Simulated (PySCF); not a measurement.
# NF3 (nitrogen trifluoride): PBE0/STO-6G

Aim: the vertical ionisation energy of NF3 (nitrogen trifluoride) at PBE0/STO-6G, from 2 runs. 

The calculation is run with PySCF 2.14.0.

6 further runs of the same task are left out: 6 set aside as unsound or not needed.

### 1 The molecule

The species is NF3 (4 atoms), meant as a singlet with charge 0. SMILES: `FN(F)F`. Geometry: relaxed at GFN2-xTB.

Bond lengths: F1–N2 1.359 Å, N2–F3 1.359 Å, N2–F4 1.359 Å. Angles: F1–N2–F3 103.3°, F1–N2–F4 103.2°, F3–N2–F4 103.2°.

### 2 A single-point energy at PBE0/STO-6G

calc.py

```python
from pyscf import gto, dft

molecule = gto.M(
    atom='''
F        0.623050      -0.000560       1.070480
N        0.341300      -0.071640      -0.257040
F       -0.635810      -1.014280      -0.318110
F       -0.328540       1.086490      -0.495330
''',
    max_memory=1860,
    verbose=4,
    basis='sto-6g',
)

myscf = dft.RKS(molecule, xc='pbe0')
myscf.conv_tol = 1e-10
myscf.grids.level = 5
myscf.kernel()
if not myscf.converged:
    myscf = myscf.newton().run(myscf.mo_coeff, myscf.mo_occ)

e_final = myscf.e_tot
print(f'total energy: {e_final:.8f} hartree')
```

Command:

```bash
$ OMP_NUM_THREADS=1 python calc.py
```

Standard output:

```text
PySCF version 2.14.0

[INPUT] num. atoms = 4
[INPUT] num. electrons = 34
[INPUT] charge = 0
[INPUT] spin (= nelec alpha-beta = 2S) = 0
[INPUT] symmetry False subgroup None
[INPUT] Mole.unit = angstrom
[INPUT] Symbol           X                Y                Z      unit          X                Y                Z       unit  Magmom
[INPUT]  1 F      0.623050000000  -0.000560000000   1.070480000000 AA    1.177393861910  -0.001058246630   2.022914021824 Bohr   0.0
[INPUT]  2 N      0.341300000000  -0.071640000000  -0.257040000000 AA    0.644963526314  -0.135379979564  -0.485735203058 Bohr   0.0
[INPUT]  3 F     -0.635810000000  -1.014280000000  -0.318110000000 AA   -1.201506767260  -1.916711413624  -0.601140777485 Bohr   0.0
[INPUT]  4 F     -0.328540000000   1.086490000000  -0.495330000000 AA   -0.620850620965   2.053168537079  -0.936038041281 Bohr   0.0

nuclear repulsion = 133.948493355367
number of shells = 12
number of NR pGTOs = 120
number of NR cGTOs = 20
basis = sto-6g
ecp = {}

******** <class 'pyscf.dft.rks.RKS'> ********
method = RKS
initial guess = minao
damping factor = 0
level_shift factor = 0
DIIS = <class 'pyscf.scf.diis.CDIIS'>
diis_start_cycle = 1
diis_space = 8
diis_damp = 0
SCF conv_tol = 1e-10
SCF conv_tol_grad = None
SCF max_cycles = 50
direct_scf = True
direct_scf_tol = 1e-13
XC library pyscf.dft.libxc version 7.0.0
    S. Lehtola, C. Steigemann, M. J.T. Oliveira, and M. A.L. Marques.,  SoftwareX 7, 1–5 (2018)
XC functionals = pbe0
radial grids:
    Treutler-Ahlrichs [JCP 102, 346 (1995); DOI:10.1063/1.469408] (M4) radial grids

becke partition: Becke, JCP 88, 2547 (1988); DOI:10.1063/1.454033
pruning grids: <function nwchem_prune>
grids dens level: 5
symmetrized grids: False
atomic radii adjust function: <function treutler_atomic_radii_adjust>
small_rho_cutoff = 0
Set gradient conv threshold to 1e-05
Initial guess from minao.
tot grids = 173752
init E= -352.596448171497
  HOMO = -0.297075607622966  LUMO = 0.119551295015055  gap/eV = 11.33700
cycle= 1 E= -351.932107465365  delta_E= 0.664  |g|= 0.77  |ddm|= 2.79
  HOMO = -0.193981549829551  LUMO = 0.122913068586218  gap/eV = 8.62314
cycle= 2 E= -351.834059674186  delta_E= 0.098  |g|= 0.983  |ddm|= 1.98
  HOMO = -0.185957803187966  LUMO = 0.217280321534032  gap/eV = 10.97267
cycle= 3 E= -352.122642269253  delta_E= -0.289  |g|= 0.00468  |ddm|=  1.1
  HOMO = -0.18995621396256  LUMO = 0.217889946326639  gap/eV = 11.09806
cycle= 4 E= -352.122658731487  delta_E= -1.65e-05  |g|= 0.000777  |ddm|= 0.0143
  HOMO = -0.189918235566786  LUMO = 0.21807782299629  gap/eV = 11.10214
cycle= 5 E= -352.122659251841  delta_E= -5.2e-07  |g|= 0.000128  |ddm|= 0.00292
  HOMO = -0.18992185216417  LUMO = 0.218056173319799  gap/eV = 11.10165
cycle= 6 E= -352.122659257584  delta_E= -5.74e-09  |g|= 7.57e-05  |ddm|= 0.000375
  HOMO = -0.189921819549853  LUMO = 0.218055047009477  gap/eV = 11.10162
cycle= 7 E= -352.122659259982  delta_E= -2.4e-09  |g|= 4.7e-06  |ddm|= 0.000134
  HOMO = -0.189921526563999  LUMO = 0.218055471026184  gap/eV = 11.10162
cycle= 8 E= -352.122659259991  delta_E= -9.21e-12  |g|= 2.16e-07  |ddm|= 9.88e-06
  HOMO = -0.189921524064633  LUMO = 0.218055486527454  gap/eV = 11.10162
Extra cycle  E= -352.122659259991  delta_E= -3.41e-13  |g|= 1.12e-07  |ddm|= 8.69e-07
converged SCF energy = -352.122659259991
total energy: -352.12265926 hartree
```

It took 3.9 s on 1 thread of Intel Xeon Platinum 8375C at 2.90GHz (Ice Lake), shared host; peak memory 0.2 GiB.

### 3 The doublet cation

input.py

```python
from pyscf import gto, dft

mol = gto.M(
    atom='''
F    0.623050  -0.000560   1.070480
N    0.341300  -0.071640  -0.257040
F   -0.635810  -1.014280  -0.318110
F   -0.328540   1.086490  -0.495330
''',
    basis='sto-6g',
    spin=1,
    charge=1,
    verbose=3,
    max_memory=1860,
)

myscf = dft.UKS(mol)
myscf.xc = 'pbe0'
myscf.grids.level = 5
myscf.conv_tol = 1e-10
myscf.kernel()
if not myscf.converged:
    myscf = myscf.newton().run(myscf.mo_coeff, myscf.mo_occ)

e_tot = myscf.e_tot
print('E(%s) = %.9f' % ('PBE0', e_tot))
```

Command:

```bash
$ OMP_NUM_THREADS=1 python input.py
```

Standard output:

```text
converged SCF energy = -351.775460123084  <S^2> = 0.76137647  2S+1 = 2.0113443
E(PBE0) = -351.775460123
```

It took 6.9 s on 1 thread of Intel Xeon Platinum 8375C at 2.90GHz (Ice Lake), shared host; peak memory 0.21 GiB.

### 4 Outcome

Level: PBE0/STO-6G.

```
                                          quantity          value
                         singlet NF3: total energy  -352.12266 Eh
                        singlet NF3: dipole moment         0.55 D
                          singlet NF3: HOMO energy       -5.17 eV
                          singlet NF3: LUMO energy        5.93 eV
                        singlet NF3: HOMO–LUMO gap       11.10 eV
                      doublet cation: total energy  -351.77546 Eh
doublet cation: HOMO energy (highest over α and β)      -17.95 eV
 doublet cation: LUMO energy (lowest over α and β)      -13.68 eV
                              doublet cation: ⟨S²⟩          0.761
vertical ionisation energy (to the doublet cation)       9.448 eV
```

What this shows: The vertical ionisation energy comes to 9.45 eV (218 kcal/mol). −ε(HOMO) before ionisation, 5.17 eV, is 4.28 eV below this ionisation energy. In a minimal basis such a difference can be off by several eV, whatever the method. Mulliken charges (doublet cation) run from +0.21 on F1 to +0.37 on N2.
